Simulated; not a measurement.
In DFT-PBE with PAW potentials, SbTeI in the monoclinic phase (C2/m; Sb on 4i, Te on 4i, I on 4i) relaxes to a = 14.870 Å, b = 4.303 Å, c = 9.817 Å, β = 130.6°. Te has 3 nearest neighbours from 2.86 Å (trigonal pyramidal); I has 2 nearest neighbours from 3.22 Å (bent). Against the elements it lies at -0.24 eV/atom, with no fitted shifts.

It is gapped at this level: 0.89 eV (indirect). The electron mass is 0.17, 0.21, 3.7 mₑ (principal values). The hole mass is 0.80, 0.80, 1.8 mₑ (principal values).

Measured, for comparison: gap (eV) 1.28 [optical gap; temperature not stated; phase assumed; as given in Zhao Ran, Xinjiang Wang, Yuwei Li et al., npj Computational Materials (2018), arXiv:1808.07618] against 0.89 (no spin–orbit coupling). The calculation is for a static lattice.

The workflow started from a Materials Project entry (that database holds measured and hypothetical structures alike); the Crystallography Open Database files this formula in space group No. 12, but the cells were not matched. Whether it is the stable phase at ambient conditions was not checked. The cell was relaxed with PBE under the symmetry of its start; its stability against distortions is not shown here. A crystal of weakly bound chains computed without a dispersion correction: the cell and the soft elastic constants depend strongly on that. The references are the lowest solids computed at this level, not always the standard phases. Spin–orbit coupling is left out wherever it is not named.

Potentials: the later of the program's two PAW sets.
